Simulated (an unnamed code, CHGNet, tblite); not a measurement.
**2H-SiC: properties by level of theory**

Reference values: lattice constant a 3.076 Å (measured, room temperature, no zero-point or thermal correction; as tabulated in Paulus et al. (1997), arXiv:cond-mat/9701136); lattice parameter c 5.048 Å (measured, room temperature, no zero-point or thermal correction; as tabulated in Paulus et al. (1997), arXiv:cond-mat/9701136).

```
level (code)           equilibrium lattice constant a (Å)  lattice parameter c (Å)
---------------------  ----------------------------------  -----------------------
GFN1-xTB (tblite)                                   3.157                    5.245
CHGNet 0.3.0                                        3.093                    5.075
PBEsol (unnamed code)                                     3.076                    5.048
PBE-D3(BJ) (unnamed code)                                 3.070                    5.038
HSE06 (unnamed code)                                      3.071                    5.036
Hartree–Fock (unnamed code)                               3.083                    5.056
```

Differences from the reference values (errors of the level alone only where the reference is corrected to a static lattice):

```csv
level,lattice constant a (%),lattice parameter c (%)
GFN1-xTB,+2.63,+3.90
CHGNet 0.3.0,+0.55,+0.53
PBEsol,0.00,0.00
PBE-D3(BJ),-0.20,-0.20
HSE06,-0.16,-0.24
Hartree–Fock,+0.23,+0.16
```

Nearest: lattice constant a, not ranked (reference at room or unstated temperature); lattice parameter c, not ranked (reference at room or unstated temperature).

Machine-learned potentials (CHGNet 0.3.0) are trained on DFT data: a solid inside that data is no test of them.

Caveats: the method was fitted mainly to molecules (GFN1-xTB); the run uses a supercell at the zone centre in place of a k mesh (GFN1-xTB). The unnamed code's density-functional and Hartree–Fock values are scalar-relativistic unless marked +SOC, with PAW data made under PBE.

Differences are worked out from the printed values.

Static lattice: no zero-point or thermal effects.

The unnamed code is an electronic-structure program.
